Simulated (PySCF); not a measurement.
# SiH4: electronic structure in real space, part 4 of 4

For SiH4, the scripts below localise its valence orbitals, analyse its density (charges, bond critical points, surface potential), see where an electron leaves and enters, pull one bond apart with RHF, UHF and CASSCF and measure its response to a uniform field.

PySCF 2.14.0; Gaussian basis, gas phase. The steps go on from the part before.

### Step 9. Response to an electric field (PBE/def2-svpd)

Contents of input.py:

```python
import numpy as np
from pyscf import gto, scf, dft
from pyscf.scf import atom_ks, atom_hf
from scipy.linalg import block_diag

def solve(mol, dm0=None, hcore=None):
    mf = (dft.UKS if mol.spin else dft.RKS)(mol, xc='pbe')
    mf.grids.level = 3
    mf = mf.density_fit(auxbasis='def2-universal-jkfit')
    mf.conv_tol, mf.max_cycle = 1e-8, 80
    if hcore is not None:
        mf.get_hcore = lambda *args: hcore
    mf.kernel(dm0)
    if not mf.converged:
        mf = mf.newton().run(mf.mo_coeff, mf.mo_occ, max_cycle=30)
    assert mf.converged, 'SCF not converged'
    return mf

mol = gto.M(atom='''
Si     0.00000     0.00000     0.00005
H     -1.10522     0.44905     0.84295
H      1.10520    -0.44905     0.84294
H      0.44920     1.10480    -0.84331
H     -0.44923    -1.10481    -0.84330
''', basis='def2-svpd', charge=0, spin=0, verbose=4)
field = np.array([0.0, 0.005, 0.0])  # atomic units
mol.set_common_orig(mol.atom_charges() @ mol.atom_coords() / mol.atom_charges().sum())
mf = solve(mol)
out = dict(dm0=mf.make_rdm1(), d0=mf.dip_moment(unit='AU'), e0=mf.e_tot)
for name, sign in (('p', 1), ('m', -1)):
    h = mf.get_hcore() + sign * np.einsum('x,xij->ij', field, mol.intor('int1e_r'))
    mi = solve(mol, mf.make_rdm1(), h)
    out.update({'dm' + name: mi.make_rdm1(), 'd' + name: mi.dip_moment(unit='AU'), 'e' + name: mi.e_tot})
# spherically averaged free atoms, for the promolecule
atm = atom_ks.get_atm_nrks(mol, xc='pbe')
pro = block_diag(*[(atm[a[0]][2] * atm[a[0]][3]) @ atm[a[0]][2].T for a in mol._atom])
np.savez('result.npz', pro=pro, **out)
```

Started as:

```console
OMP_NUM_THREADS=1 python input.py
```

Log:

```text
[ENV] PYSCF_TMPDIR <dir>
[ENV] PYSCF_MAX_MEMORY 1650
[INPUT] verbose = 4
[INPUT] num. atoms = 5
[INPUT] num. electrons = 18
[INPUT] charge = 0
[INPUT] spin (= nelec alpha-beta = 2S) = 0
[INPUT] symmetry False subgroup None
[INPUT] Mole.unit = angstrom
[INPUT] Symbol           X                Y                Z      unit          X                Y                Z       unit  Magmom
[INPUT]  1 Si     0.000000000000   0.000000000000   0.000050000000 AA    0.000000000000   0.000000000000   0.000094486306 Bohr   0.0
[INPUT]  2 H     -1.105220000000   0.449050000000   0.842950000000 AA   -2.088563107392   0.848581516236   1.592944636702 Bohr   0.0
[INPUT]  3 H      1.105200000000  -0.449050000000   0.842940000000 AA    2.088525312869  -0.848581516236   1.592925739441 Bohr   0.0
[INPUT]  4 H      0.449200000000   1.104800000000  -0.843310000000 AA    0.848864975155   2.087769422419  -1.593624938107 Bohr   0.0
[INPUT]  5 H     -0.449230000000  -1.104810000000  -0.843300000000 AA   -0.848921666938  -2.087788319681  -1.593606040846 Bohr   0.0

nuclear repulsion = 21.6186866925667
number of shells = 26
number of NR pGTOs = 82
number of NR cGTOs = 56
basis = def2-svpd
ecp = {}

******** <class 'pyscf.df.df_jk.DFRKS'> ********
method = DFRKS
initial guess = minao
damping factor = 0
level_shift factor = 0
DIIS = <class 'pyscf.scf.diis.CDIIS'>
diis_start_cycle = 1
diis_space = 8
diis_damp = 0
SCF conv_tol = 1e-08
SCF conv_tol_grad = None
SCF max_cycles = 80
direct_scf = False
XC library pyscf.dft.libxc version 7.0.0
    S. Lehtola, C. Steigemann, M. J.T. Oliveira, and M. A.L. Marques.,  SoftwareX 7, 1–5 (2018)
XC functionals = pbe
    J. P. Perdew, K. Burke, and M. Ernzerhof.,  Phys. Rev. Lett. 77, 3865 (1996)
    J. P. Perdew, K. Burke, and M. Ernzerhof.,  Phys. Rev. Lett. 78, 1396 (1997)
    J. P. Perdew, K. Burke, and M. Ernzerhof.,  Phys. Rev. Lett. 77, 3865 (1996)
    J. P. Perdew, K. Burke, and M. Ernzerhof.,  Phys. Rev. Lett. 78, 1396 (1997)
radial grids:
    Treutler-Ahlrichs [JCP 102, 346 (1995); DOI:10.1063/1.469408] (M4) radial grids

becke partition: Becke, JCP 88, 2547 (1988); DOI:10.1063/1.454033
pruning grids: <function nwchem_prune at 0x71b234c63600>
grids dens level: 3
symmetrized grids: False
atomic radii adjust function: <function treutler_atomic_radii_adjust at 0x71b234c63ba0>
small_rho_cutoff = 0
Set gradient conv threshold to 0.0001
Initial guess from minao.
tot grids = 58416
init E= -291.398891640014
  HOMO = -0.360268478089265  LUMO = -0.0163195810303445  gap/eV = 9.35933
cycle= 1 E= -291.611844346977  delta_E= -0.213  |g|= 0.109  |ddm|= 2.02
  HOMO = -0.298324415163081  LUMO = 0.00576284710169261  gap/eV = 8.27464
cycle= 2 E= -291.61601633916  delta_E= -0.00417  |g|= 0.032  |ddm|= 0.228
  HOMO = -0.314452203950403  LUMO = 0.000434850680290921  gap/eV = 8.56851
cycle= 3 E= -291.6165014621  delta_E= -0.000485  |g|= 0.00234  |ddm|= 0.0619
  HOMO = -0.313664201276506  LUMO = 0.000719289915017018  gap/eV = 8.55481
cycle= 4 E= -291.616503217993  delta_E= -1.76e-06  |g|= 0.000806  |ddm|= 0.00735
  HOMO = -0.313733074616377  LUMO = 0.000688096604848365  gap/eV = 8.55584
cycle= 5 E= -291.616503454811  delta_E= -2.37e-07  |g|= 6.14e-05  |ddm|= 0.00144
  HOMO = -0.313726201503805  LUMO = 0.000690653394069152  gap/eV = 8.55572
cycle= 6 E= -291.616503456483  delta_E= -1.67e-09  |g|= 7.87e-07  |ddm|= 0.000229
  HOMO = -0.313726639367671  LUMO = 0.000690459836461876  gap/eV = 8.55573
Extra cycle  E= -291.616503456485  delta_E= -1.42e-12  |g|= 7.07e-07  |ddm|= 2.79e-06
converged SCF energy = -291.616503456485
Dipole moment(X, Y, Z, A.U.):  0.00002,  0.00000,  0.00033

******** <class 'pyscf.df.df_jk.DFRKS'> ********
method = DFRKS
initial guess = minao
damping factor = 0
level_shift factor = 0
DIIS = <class 'pyscf.scf.diis.CDIIS'>
diis_start_cycle = 1
diis_space = 8
diis_damp = 0
SCF conv_tol = 1e-08
SCF conv_tol_grad = None
SCF max_cycles = 80
direct_scf = False
XC library pyscf.dft.libxc version 7.0.0
    S. Lehtola, C. Steigemann, M. J.T. Oliveira, and M. A.L. Marques.,  SoftwareX 7, 1–5 (2018)
XC functionals = pbe
    J. P. Perdew, K. Burke, and M. Ernzerhof.,  Phys. Rev. Lett. 77, 3865 (1996)
    J. P. Perdew, K. Burke, and M. Ernzerhof.,  Phys. Rev. Lett. 78, 1396 (1997)
    J. P. Perdew, K. Burke, and M. Ernzerhof.,  Phys. Rev. Lett. 77, 3865 (1996)
    J. P. Perdew, K. Burke, and M. Ernzerhof.,  Phys. Rev. Lett. 78, 1396 (1997)
radial grids:
    Treutler-Ahlrichs [JCP 102, 346 (1995); DOI:10.1063/1.469408] (M4) radial grids

becke partition: Becke, JCP 88, 2547 (1988); DOI:10.1063/1.454033
pruning grids: <function nwchem_prune at 0x71b234c63600>
grids dens level: 3
symmetrized grids: False
atomic radii adjust function: <function treutler_atomic_radii_adjust at 0x71b234c63ba0>
small_rho_cutoff = 0
Overwritten attributes  get_hcore  of <class 'pyscf.df.df_jk.DFRKS'>
Set gradient conv threshold to 0.0001
tot grids = 58416
init E= -291.616503475379
  HOMO = -0.308461117927437  LUMO = -0.000408273103147838  gap/eV = 8.38254
cycle= 1 E= -291.616721333602  delta_E= -0.000218  |g|= 0.0181  |ddm|= 0.0775
  HOMO = -0.313812239315118  LUMO = -0.000128840274688624  gap/eV = 8.53576
cycle= 2 E= -291.61675446916  delta_E= -3.31e-05  |g|= 0.0167  |ddm|= 0.0734
  HOMO = -0.311100202628856  LUMO = -0.000220405696515158  gap/eV = 8.45947
cycle= 3 E= -291.616899829846  delta_E= -0.000145  |g|= 0.000243  |ddm|= 0.0342
  HOMO = -0.311116299191981  LUMO = -0.000221371459955044  gap/eV = 8.45988
cycle= 4 E= -291.616899858599  delta_E= -2.88e-08  |g|= 1.69e-05  |ddm|= 0.000419
  HOMO = -0.311117555710179  LUMO = -0.00022266853977948  gap/eV = 8.45988
cycle= 5 E= -291.616899858723  delta_E= -1.25e-10  |g|= 4.26e-06  |ddm|= 4.28e-05
  HOMO = -0.311116784515717  LUMO = -0.00022230442312976  gap/eV = 8.45987
Extra cycle  E= -291.616899858725  delta_E= -1.71e-12  |g|= 3.53e-06  |ddm|= 1.8e-05
converged SCF energy = -291.616899858725
Dipole moment(X, Y, Z, A.U.):  0.00003,  0.15860,  0.00034

******** <class 'pyscf.df.df_jk.DFRKS'> ********
method = DFRKS
initial guess = minao
damping factor = 0
level_shift factor = 0
DIIS = <class 'pyscf.scf.diis.CDIIS'>
diis_start_cycle = 1
diis_space = 8
diis_damp = 0
SCF conv_tol = 1e-08
SCF conv_tol_grad = None
SCF max_cycles = 80
direct_scf = False
XC library pyscf.dft.libxc version 7.0.0
    S. Lehtola, C. Steigemann, M. J.T. Oliveira, and M. A.L. Marques.,  SoftwareX 7, 1–5 (2018)
XC functionals = pbe
    J. P. Perdew, K. Burke, and M. Ernzerhof.,  Phys. Rev. Lett. 77, 3865 (1996)
    J. P. Perdew, K. Burke, and M. Ernzerhof.,  Phys. Rev. Lett. 78, 1396 (1997)
    J. P. Perdew, K. Burke, and M. Ernzerhof.,  Phys. Rev. Lett. 77, 3865 (1996)
    J. P. Perdew, K. Burke, and M. Ernzerhof.,  Phys. Rev. Lett. 78, 1396 (1997)
radial grids:
    Treutler-Ahlrichs [JCP 102, 346 (1995); DOI:10.1063/1.469408] (M4) radial grids

becke partition: Becke, JCP 88, 2547 (1988); DOI:10.1063/1.454033
pruning grids: <function nwchem_prune at 0x71b234c63600>
grids dens level: 3
symmetrized grids: False
atomic radii adjust function: <function treutler_atomic_radii_adjust at 0x71b234c63ba0>
small_rho_cutoff = 0
Set gradient conv threshold to 0.0001
tot grids = 58416
init E= -291.616503437588
  HOMO = -0.308460217688209  LUMO = -0.000408300939017447  gap/eV = 8.38252
cycle= 1 E= -291.616721295619  delta_E= -0.000218  |g|= 0.0181  |ddm|= 0.0775
  HOMO = -0.313811186565416  LUMO = -0.000128858052175218  gap/eV = 8.53573
cycle= 2 E= -291.616754431105  delta_E= -3.31e-05  |g|= 0.0167  |ddm|= 0.0734
  HOMO = -0.311099379621414  LUMO = -0.000220431456483983  gap/eV = 8.45945
cycle= 3 E= -291.61689979206  delta_E= -0.000145  |g|= 0.000243  |ddm|= 0.0342
  HOMO = -0.311115471933147  LUMO = -0.000221395136495328  gap/eV = 8.45986
cycle= 4 E= -291.616899820811  delta_E= -2.88e-08  |g|= 1.69e-05  |ddm|= 0.000419
  HOMO = -0.311116731229108  LUMO = -0.000222693525178119  gap/eV = 8.45986
cycle= 5 E= -291.616899820935  delta_E= -1.23e-10  |g|= 4.26e-06  |ddm|= 4.28e-05
  HOMO = -0.311115958206519  LUMO = -0.000222328637912383  gap/eV = 8.45985
Extra cycle  E= -291.616899820939  delta_E= -4.04e-12  |g|= 3.54e-06  |ddm|= 1.81e-05
converged SCF energy = -291.616899820939
Dipole moment(X, Y, Z, A.U.):  0.00001, -0.15859,  0.00034
Spherically averaged atomic KS for {'H', 'Si'}

******** <class 'pyscf.scf.atom_ks.AtomSphAverageRKS'> ********
method = AtomSphAverageRKS
initial guess = vsap
damping factor = 0
level_shift factor = 0
diis_start_cycle = 1
diis_space = 12
SCF conv_tol = 1e-09
SCF conv_tol_grad = None
SCF max_cycles = 50
direct_scf = True
direct_scf_tol = 1e-13
XC library pyscf.dft.libxc version 7.0.0
    S. Lehtola, C. Steigemann, M. J.T. Oliveira, and M. A.L. Marques.,  SoftwareX 7, 1–5 (2018)
XC functionals = pbe
    J. P. Perdew, K. Burke, and M. Ernzerhof.,  Phys. Rev. Lett. 77, 3865 (1996)
    J. P. Perdew, K. Burke, and M. Ernzerhof.,  Phys. Rev. Lett. 78, 1396 (1997)
    J. P. Perdew, K. Burke, and M. Ernzerhof.,  Phys. Rev. Lett. 77, 3865 (1996)
    J. P. Perdew, K. Burke, and M. Ernzerhof.,  Phys. Rev. Lett. 78, 1396 (1997)
radial grids:
    Treutler-Ahlrichs [JCP 102, 346 (1995); DOI:10.1063/1.469408] (M4) radial grids

becke partition: Becke, JCP 88, 2547 (1988); DOI:10.1063/1.454033
pruning grids: <function nwchem_prune at 0x71b234c63600>
grids dens level: 3
symmetrized grids: False
atomic radii adjust function: <function treutler_atomic_radii_adjust at 0x71b234c63ba0>
User specified grid scheme (100, 434)
small_rho_cutoff = 0
Set gradient conv threshold to 3.16228e-05
tot grids = 24008
init E= -267.472877823826
cycle= 1 E= -267.474278244363  delta_E= -0.0014  |g|=    0  |ddm|= 0.447
cycle= 2 E= -267.474370601166  delta_E= -9.24e-05  |g|=    0  |ddm|= 0.0838
cycle= 3 E= -267.474390433823  delta_E= -1.98e-05  |g|=    0  |ddm|= 0.0372
cycle= 4 E= -267.474394766068  delta_E= -4.33e-06  |g|=    0  |ddm|= 0.0174
cycle= 5 E= -267.474395715372  delta_E= -9.49e-07  |g|=    0  |ddm|= 0.00813
cycle= 6 E= -267.474395923271  delta_E= -2.08e-07  |g|=    0  |ddm|= 0.00381
cycle= 7 E= -267.474395968816  delta_E= -4.55e-08  |g|=    0  |ddm|= 0.00178
cycle= 8 E= -267.474395978793  delta_E= -9.98e-09  |g|=    0  |ddm|= 0.000834
cycle= 9 E= -267.474395980978  delta_E= -2.19e-09  |g|=    0  |ddm|= 0.00039
cycle= 10 E= -267.474395981457  delta_E= -4.79e-10  |g|=    0  |ddm|= 0.000183
Extra cycle  E= -267.474395981562  delta_E= -1.05e-10  |g|=    0  |ddm|= 8.55e-05
Atomic HF for atom  Si  converged. SCF energy = -267.474395981562

******** <class 'pyscf.scf.atom_ks.AtomSphAverageRKS'> ********
method = AtomSphAverageRKS
initial guess = vsap
damping factor = 0
level_shift factor = 0
diis_start_cycle = 1
diis_space = 12
SCF conv_tol = 1e-09
SCF conv_tol_grad = None
SCF max_cycles = 50
direct_scf = True
direct_scf_tol = 1e-13
XC library pyscf.dft.libxc version 7.0.0
    S. Lehtola, C. Steigemann, M. J.T. Oliveira, and M. A.L. Marques.,  SoftwareX 7, 1–5 (2018)
XC functionals = pbe
    J. P. Perdew, K. Burke, and M. Ernzerhof.,  Phys. Rev. Lett. 77, 3865 (1996)
    J. P. Perdew, K. Burke, and M. Ernzerhof.,  Phys. Rev. Lett. 78, 1396 (1997)
    J. P. Perdew, K. Burke, and M. Ernzerhof.,  Phys. Rev. Lett. 77, 3865 (1996)
    J. P. Perdew, K. Burke, and M. Ernzerhof.,  Phys. Rev. Lett. 78, 1396 (1997)
radial grids:
    Treutler-Ahlrichs [JCP 102, 346 (1995); DOI:10.1063/1.469408] (M4) radial grids

becke partition: Becke, JCP 88, 2547 (1988); DOI:10.1063/1.454033
pruning grids: <function nwchem_prune at 0x71b234c63600>
grids dens level: 3
symmetrized grids: False
atomic radii adjust function: <function treutler_atomic_radii_adjust at 0x71b234c63ba0>
User specified grid scheme (100, 434)
small_rho_cutoff = 0
Set gradient conv threshold to 3.16228e-05
tot grids = 26240
init E= 21.1720656029376
cycle= 1 E= 21.1617958290906  delta_E= -0.0103  |g|=    0  |ddm|= 0.262
cycle= 2 E= 21.1616450425112  delta_E= -0.000151  |g|=    0  |ddm|= 0.0321
cycle= 3 E= 21.1616416085396  delta_E= -3.43e-06  |g|=    0  |ddm|= 0.00484
cycle= 4 E= 21.1616415334735  delta_E= -7.51e-08  |g|=    0  |ddm|= 0.000716
cycle= 5 E= 21.161641531822  delta_E= -1.65e-09  |g|=    0  |ddm|= 0.000106
cycle= 6 E= 21.1616415317915  delta_E= -3.05e-11  |g|=    0  |ddm|= 7.93e-06
Extra cycle  E= 21.1616415317851  delta_E= -6.43e-12  |g|=    0  |ddm|= 6.63e-06
Atomic HF for atom  H  converged. SCF energy = 21.1616415317851
```

It took 5.5 s on 1 thread of Intel Xeon Gold 6455B (Sapphire Rapids), shared host; peak memory 0.24 GiB.

### Step 10. Post-processing

Change of the density in a field of 0.26 V/Å.

The induced dipole is 0.40 D (along the field); α along this axis, from the fields in both directions, is 32 bohr³ (4.7 Å³).

Electrons gather most on H5 (Hirshfeld charge changes by −0.011 e) and leave H4 most (+0.011 e); 0.040 electrons are displaced in all.

### Step 11. Outcome

The summary covers parts 1 to 4.

| quantity | value |
| --- | --- |
| localised occupied orbitals above −45 eV (PBE/def2-svpd) | 4 |
| dipole moment (B3LYP/cc-pvdz) | 0.00 D |
| HOMO, LUMO (B3LYP/cc-pvdz) | -9.64, 1.32 eV |
| cost of the stretch to 4.0 Å, CASSCF and RHF (def2-svpd) | 3.6 and 6.6 eV |
| polarisability along the field (PBE/def2-svpd) | 31.7 bohr³ |

In words: At B3LYP/cc-pvdz: The highest Hirshfeld charge is on Si1 (+0.31 e), the lowest on H2, H3, H4 and H5 (−0.08 e). RHF rises too steeply at long distance, since it keeps both electrons in one orbital and so mixes in ionic fragments. All values hold at the given geometry, in the gas phase.
